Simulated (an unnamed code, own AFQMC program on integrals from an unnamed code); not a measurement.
# SiH2O (singlet): AFQMC on the coupled-cluster ladder at scale of all distances = 1.000, cc-pVDZ

Aim: compute SiH2O (singlet) with auxiliary-field quantum Monte Carlo on the same integrals as coupled cluster, and set the energies side by side.

Method: cc-pVDZ, frozen cores; program: unnamed code, Gaussian basis, and an in-house AFQMC program on its integrals; all values are calculated.

To be run: PBE (unrestricted); r2SCAN (unrestricted); PBE0 (unrestricted); B3LYP (unrestricted); wB97M-V (unrestricted); B2PLYP (unrestricted); CCSD(T) on RHF; CCSDT(Q) on RHF; Phaseless AFQMC, CISD trial on RHF; Phaseless AFQMC, single-determinant trial on RHF; Free-projection AFQMC, CISD trial on RHF; Phaseless AFQMC, first-order trial on RHF; UHF.

7 further runs of the same task are left out: 2 for a known fault of the program, 5 that didn't finish.

## (1) The system

The geometry derives from a PBE0/def2-TZVP stationary point (not a proven minimum). All distances are scaled together.

4 atoms, charge 0, spin multiplicity 1.

Atoms are counted from 1 here; the program's logs count them from 0.

Bond lengths: Si1–O2 1.516 Å, Si1–H3 1.486 Å, Si1–H4 1.486 Å. Angles: O2–Si1–H3 124.0°, O2–Si1–H4 124.0°, H3–Si1–H4 111.9°.

## (2) PBE (unrestricted)

The input, in.yaml:

```yaml
crystal:
  periodic: [false, false, false]
  atoms:
    - {symbol: Si, position_ang: [0.000000, 0.000000, 0.489694]}
    - {symbol: O, position_ang: [0.000000, 0.000000, -1.026105]}
    - {symbol: H, position_ang: [0.000000, 1.230909, 1.321383]}
    - {symbol: H, position_ang: [0.000000, -1.230909, 1.321383]}
basis:
  gaussian: {orbitals: cc-pVDZ}
magnetization: {spin_polarized: true, initial_magnetization: 0}
hamiltonian: {xc: {name: PBE}}
output: {orbitals: {seedname: orbitals}}
```

On the command line:

```bash
dft run in.yaml --threads 1 --pin off --events-out ev --progress --plain --max-ram 1382MiB
```

Standard output:

```text
Functional definition: PBE
  name "PBE"
  cite "Perdew, Burke & Ernzerhof, Phys. Rev. Lett. 77, 3865 (1996) doi:10.1103/PhysRevLett.77.3865"
  parent pbe
  parameter kappa = 0.804
  parameter beta = 0.06672455060314922
  exchange = pbe_x(kappa = kappa, mu = beta*pi^2/3)
  correlation = pbe_c(beta = beta)
489 factors; their error is unknown
mean field evaluation 1: about -9941.5705 eV, gradient 4.6e1 eV
mean field evaluation 2: about -9805.6093 eV, gradient 1.4e2 eV
mean field evaluation 4: about -9949.7285 eV, gradient 7.6e0 eV
mean field evaluation 8: about -9950.0547 eV, gradient 1.0e-1 eV
mean field evaluation 16: about -9950.0377 eV, gradient 2.7e-6 eV
mean field -9950.03774574 eV, -365.6571427780 hartree, gradient 2.7e-6 eV, S^2 0.000000; 0 other end points of the search recorded, 0 dependent functions left out
reference -9950.03777121 eV, -365.6571437140 hartree; 12, 12 occupied and 30, 30 virtual orbitals, 489 factors
Total energy: -9950.03777121 eV, -365.6571437140 hartree
```

It took 0.45 s on 1 thread of Intel Xeon 6975P-C (Granite Rapids), shared host.

From the report: ⟨S²⟩ of the determinant 0.000 (pure singlet: 0.00).

## (3) r2SCAN (unrestricted)

in.yaml: that of step 2 with these lines changed.

```diff
@@ -10,3 +10,2 @@
 magnetization: {spin_polarized: true, initial_magnetization: 0}
-hamiltonian: {xc: {name: PBE}}
-output: {orbitals: {seedname: orbitals}}
+hamiltonian: {xc: {name: r2SCAN}}
```

Same command.

Standard output:

```text
Functional definition: r2SCAN
  name "r2SCAN"
  cite "Furness, Kaplan, Ning, Perdew & Sun, J. Phys. Chem. Lett. 11, 8208 (2020) doi:10.1021/acs.jpclett.0c02405"
  cite "Furness, Kaplan, Ning, Perdew & Sun, J. Phys. Chem. Lett. 11, 9248 (2020) doi:10.1021/acs.jpclett.0c03077"
  parent r2scan
  parameter k0 = 0.174
  parameter k1 = 0.065
  parameter a1 = 4.9479
  exchange = r2scan_x(k0 = k0, k1 = k1, a1 = a1)
  correlation = r2scan_c
489 factors; their error is unknown
mean field evaluation 1: about -9947.1301 eV, gradient 4.3e1 eV
mean field evaluation 2: about -9844.6867 eV, gradient 1.3e2 eV
mean field evaluation 4: about -9954.4039 eV, gradient 5.4e0 eV
mean field evaluation 8: about -9954.5410 eV, gradient 4.0e-2 eV
mean field -9954.54098808 eV, -365.8226338818 hartree, gradient 5.2e-6 eV, S^2 0.000000; 0 other end points of the search recorded, 0 dependent functions left out
reference -9954.54099660 eV, -365.8226341948 hartree; 12, 12 occupied and 30, 30 virtual orbitals, 489 factors
Total energy: -9954.54099660 eV, -365.8226341948 hartree
```

It took 0.9 s on 1 thread of Intel Xeon 6975P-C (Granite Rapids), shared host.

From the report: ⟨S²⟩ of the determinant 0.000 (pure singlet: 0.00).

## (4) PBE0 (unrestricted)

in.yaml: that of step 3 with these lines changed.

```diff
@@ -10,2 +10,3 @@
 magnetization: {spin_polarized: true, initial_magnetization: 0}
-hamiltonian: {xc: {name: r2SCAN}}
+hamiltonian: {xc: {name: PBE0}}
+output: {orbitals: {seedname: orbitals}}
```

The command is unchanged.

Standard output:

```text
Functional definition: PBE0
  name "PBE0"
  cite "Adamo & Barone, J. Chem. Phys. 110, 6158 (1999) doi:10.1063/1.478522"
  cite "Perdew, Burke & Ernzerhof, Phys. Rev. Lett. 77, 3865 (1996) doi:10.1103/PhysRevLett.77.3865"
  parent pbe
  parameter a = 0.25
  parameter kappa = 0.804
  parameter beta = 0.06672455060314922
  exchange = (1 - a)*pbe_x(kappa = kappa, mu = beta*pi^2/3) + a*exact_x
  correlation = pbe_c(beta = beta)
397 factors; integrals over basis functions are off by at most 1.2e-3 eV
mean field evaluation 1: about -9943.9540 eV, gradient 4.1e1 eV
mean field evaluation 2: about -9883.7581 eV, gradient 1.1e2 eV
mean field evaluation 4: about -9950.5629 eV, gradient 2.3e0 eV
mean field evaluation 8: about -9950.6617 eV, gradient 3.0e-1 eV
mean field evaluation 16: about -9950.6621 eV, gradient 1.1e-5 eV
mean field -9950.66205154 eV, -365.6800855929 hartree, gradient 1.1e-5 eV, S^2 0.000000; 0 other end points of the search recorded, 0 dependent functions left out
reference -9950.66207089 eV, -365.6800863042 hartree; 12, 12 occupied and 30, 30 virtual orbitals, 397 factors
Total energy: -9950.66207089 eV, -365.6800863042 hartree
```

It took 0.54 s on 1 thread of Intel Xeon 6975P-C (Granite Rapids), shared host.

From the report: ⟨S²⟩ of the determinant 0.000 (pure singlet: 0.00).

## (5) B3LYP (unrestricted)

in.yaml: that of step 4 with these lines changed.

```diff
@@ -10,3 +10,2 @@
 magnetization: {spin_polarized: true, initial_magnetization: 0}
-hamiltonian: {xc: {name: PBE0}}
-output: {orbitals: {seedname: orbitals}}
+hamiltonian: {xc: {name: B3LYP}}
```

Same command.

Standard output, cut to the lines that bear on the results:

```text
Functional definition: B3LYP
  name "B3LYP"
  cite "Stephens, Devlin, Chabalowski & Frisch, J. Phys. Chem. 98, 11623 (1994) doi:10.1021/j100096a001"
  cite "Becke, Phys. Rev. A 38, 3098 (1988) doi:10.1103/PhysRevA.38.3098"
  cite "Lee, Yang & Parr, Phys. Rev. B 37, 785 (1988) doi:10.1103/PhysRevB.37.785"
  cite "Vosko, Wilk & Nusair, Can. J. Phys. 58, 1200 (1980) doi:10.1139/p80-159"
[...]
397 factors; integrals over basis functions are off by at most 1.2e-3 eV
[...]
mean field -9956.88898706 eV, -365.9089212525 hartree, gradient 7.1e-5 eV, S^2 0.000000; 0 other end points of the search recorded, 0 dependent functions left out
reference -9956.88916497 eV, -365.9089277907 hartree; 12, 12 occupied and 30, 30 virtual orbitals, 397 factors
Total energy: -9956.88916497 eV, -365.9089277907 hartree
```

Wall time 0.54 s (1 thread of Intel Xeon 6975P-C (Granite Rapids), shared host).

From the report: ⟨S²⟩ of the determinant 0.000 (pure singlet: 0.00).

## (6) wB97M-V (unrestricted)

in.yaml: that of step 5 with these lines changed.

```diff
@@ -10,2 +10,3 @@
 magnetization: {spin_polarized: true, initial_magnetization: 0}
-hamiltonian: {xc: {name: B3LYP}}
+hamiltonian: {xc: {name: wB97M-V}}
+output: {orbitals: {seedname: orbitals}}
```

Same command.

Standard output, cut to the lines that bear on the results:

```text
Functional definition: wB97M-V
  name "wB97M-V"
  cite "Mardirossian & Head-Gordon, J. Chem. Phys. 144, 214110 (2016) doi:10.1063/1.4952647"
  cite "Becke, J. Chem. Phys. 107, 8554 (1997) doi:10.1063/1.475007"
  cite "Vydrov & Van Voorhis, J. Chem. Phys. 133, 244103 (2010) doi:10.1063/1.3521275"
  # Of w^i u^j: cxij and so on, Table III.
[...]
  gx(w, u) = 1 - cx + cx01*u + cx10*w
  gss(w, u) = css00 + css04*u^4 + css10*w + css20*w^2 + css43*w^4*u^3
  gos(w, u) = cos00 + cos10*w + (cos20 + cos21*u)*w^2 + (cos60 + cos61*u)*w^6
[...]
      + integral(e_c_pw_mod_opposite_spin*gos(b97_w_opposite, b97_u_opposite)) + vv10(b, c)
397 factors; integrals over basis functions are off by at most 1.2e-3 eV
128 factors; integrals over basis functions are off by at most 7.3e-6 eV
[...]
mean field -9955.04648197 eV, -365.8412104396 hartree, gradient 4.8e-5 eV, S^2 0.000000; 0 other end points of the search recorded, 0 dependent functions left out
reference -9955.04651356 eV, -365.8412116004 hartree; 12, 12 occupied and 30, 30 virtual orbitals, 397 factors
Total energy: -9955.04651356 eV, -365.8412116004 hartree
```

It took 2 s on 1 thread of Intel Xeon 6975P-C (Granite Rapids), shared host.

From the report: ⟨S²⟩ of the determinant 0.000 (pure singlet: 0.00).

## (7) B2PLYP (unrestricted)

in.yaml: that of step 6 with these lines changed.

```diff
@@ -10,3 +10,3 @@
 magnetization: {spin_polarized: true, initial_magnetization: 0}
-hamiltonian: {xc: {name: wB97M-V}}
-output: {orbitals: {seedname: orbitals}}
+hamiltonian: {xc: {name: B2PLYP}}
+correlation: {electrons: outside_noble_gas}
```

Same command.

Standard output, cut to the lines that bear on the results:

```text
Functional definition: B2PLYP
  name "B2PLYP"
  cite "Grimme, J. Chem. Phys. 124, 034108 (2006) doi:10.1063/1.2148954"
  cite "Becke, Phys. Rev. A 38, 3098 (1988) doi:10.1103/PhysRevA.38.3098"
  cite "Lee, Yang & Parr, Phys. Rev. B 37, 785 (1988) doi:10.1103/PhysRevB.37.785"
[...]
397 factors; integrals over basis functions are off by at most 1.2e-3 eV
[...]
mean field -9948.51613255 eV, -365.6012245247 hartree, gradient 3.8e-6 eV, S^2 0.000000; 1 other end points of the search recorded, 0 dependent functions left out
6 core orbitals not correlated: weight in the atoms' cores, before any rotation towards them, 1.000 or more for the frozen orbitals, at most 0.000 for the correlated occupied ones
reference -9948.51624694 eV, -365.6012287286 hartree; 6, 6 occupied and 30, 30 virtual orbitals, 397 factors
second order -10.01342310 eV of doubles, -0.00000000 eV of singles
Total energy: -9951.21987118 eV, -365.7005850867 hartree
```

Wall time 0.75 s (1 thread of Intel Xeon 6975P-C (Granite Rapids), shared host).

From the report: ⟨S²⟩ of the determinant 0.000 (pure singlet: 0.00).

## (8) CCSD(T) on RHF

in.yaml: that of step 7 with these lines changed.

```diff
@@ -9,4 +9,3 @@
   gaussian: {orbitals: cc-pVDZ}
-magnetization: {spin_polarized: true, initial_magnetization: 0}
-hamiltonian: {xc: {name: B2PLYP}}
-correlation: {electrons: outside_noble_gas}
+magnetization: {spin_polarized: false}
+correlation: {method: ccsd_t, electrons: outside_noble_gas, hamiltonian_folder: ham}
```

The command is unchanged.

Standard output, cut to the lines that bear on the results:

```text
Functional definition: HF
  name "HF"
  cite "Fock, Z. Phys. 61, 126 (1930) doi:10.1007/BF01340294"
  parent pbe
[...]
397 factors; integrals over basis functions are off by at most 1.2e-3 eV
[...]
mean field -9930.13978238 eV, -364.9259061119 hartree, gradient 2.7e-6 eV, S^2 0.000000; 0 other end points of the search recorded, 0 dependent functions left out
6 core orbitals not correlated: weight in the atoms' cores, before any rotation towards them, 1.000 or more for the frozen orbitals, at most 0.000 for the correlated occupied ones
reference -9930.13978238 eV, -364.9259061119 hartree; 6, 6 occupied and 30, 30 virtual orbitals, 397 factors
second order -7.89908075 eV of doubles, -0.00000000 eV of singles
cycle   1  -7.84950401 eV  change    5.0e-2 eV  update   1.2e-1
[...]
cycle  10  -8.28591765 eV  change    1.1e-5 eV  update   1.0e-5
perturbative correction -0.26480706 eV, -0.0097314799 hartree
Total energy: -9938.69050709 eV, -365.2401394493 hartree
```

It took 0.27 s on 1 thread of Intel Xeon 6975P-C (Granite Rapids), shared host.

From the report: correlation -8.5507 eV; T1 0.025; largest double amplitude 0.09.

This run also writes the integrals to the folder ham.

## (9) CCSDT(Q) on RHF

in.yaml: that of step 8 with these lines changed.

```diff
@@ -10,2 +10,2 @@
 magnetization: {spin_polarized: false}
-correlation: {method: ccsd_t, electrons: outside_noble_gas, hamiltonian_folder: ham}
+correlation: {method: ccsdt_q, electrons: outside_noble_gas}
```

Launched as before.

Standard output, cut to the lines that bear on the results:

```text
Functional definition: HF
  name "HF"
  cite "Fock, Z. Phys. 61, 126 (1930) doi:10.1007/BF01340294"
  parent pbe
[...]
750 factors; integrals over basis functions are off by at most 2.4e-7 eV
[...]
mean field -9930.13990562 eV, -364.9259106409 hartree, gradient 2.9e-6 eV, S^2 0.000000; 0 other end points of the search recorded, 0 dependent functions left out
6 core orbitals not correlated: weight in the atoms' cores, before any rotation towards them, 1.000 or more for the frozen orbitals, at most 0.000 for the correlated occupied ones
reference -9930.13990562 eV, -364.9259106409 hartree; 6, 6 occupied and 30, 30 virtual orbitals, 750 factors
second order -7.89911768 eV of doubles, -0.00000000 eV of singles
cycle   1  -7.84950307 eV  change    5.0e-2 eV  update   1.3e-1
[...]
cycle  16  -8.57169794 eV  change    4.4e-7 eV  update   6.7e-7
perturbative correction -0.03557583 eV, -0.0013073876 hartree
Total energy: -9938.74717938 eV, -365.2422221175 hartree
```

Run time: 2.7 s. Hardware: 1 thread of Intel Xeon 6975P-C (Granite Rapids), shared host.

From the report: correlation -8.6073 eV; T1 0.025; largest double amplitude 0.11.

(Continued in part 2 of 2.)
